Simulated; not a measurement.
Rock-salt NaBr was calculated with HSE06-D3(BJ) (PAW).

Numerical settings: plane-wave cutoff 460 eV, 8×8×8 k mesh, Fermi–Dirac smearing 0.01 eV, scalar-relativistic PAW data made under PBE.

The direct gap at Γ against volume; x = 100 ln(V/24.752 Å³). One gap is withheld.

```tsv
V (Å³/atom)	x	gap (eV)
23.515	-5.13	5.809
24.133	-2.53	5.710
24.461	-1.18	5.660
24.752	0.00	5.618
25.371	2.47	5.531
26.162	5.54	?
```

### Question
Fit a straight line to the rows shown, give the volume deformation potential and predict the withheld gap.

### Answer
Means of the 5 rows: x̄ = -1.274, ȳ = 5.6656 eV. Σ(x − x̄)(y − ȳ) = -1.1738 and Σ(x − x̄)² = 32.096, so the slope is -0.0366 eV per unit of x, and dE_g/d ln V = -3.7 eV. At x = 5.54: 5.6656 + (-0.0366) × (5.54 − (-1.274)) = 5.416 eV. The run gives 5.428 eV, 0.012 eV above the line, as the curve bends the same way over all rows.

Measured, for comparison: band gap 7.1 eV (temperature not stated, no zero-point or thermal correction; as tabulated in Aguado et al. (1998), arXiv:cond-mat/9809176).

Spin–orbit coupling is not included.

The program is a first-principles code.
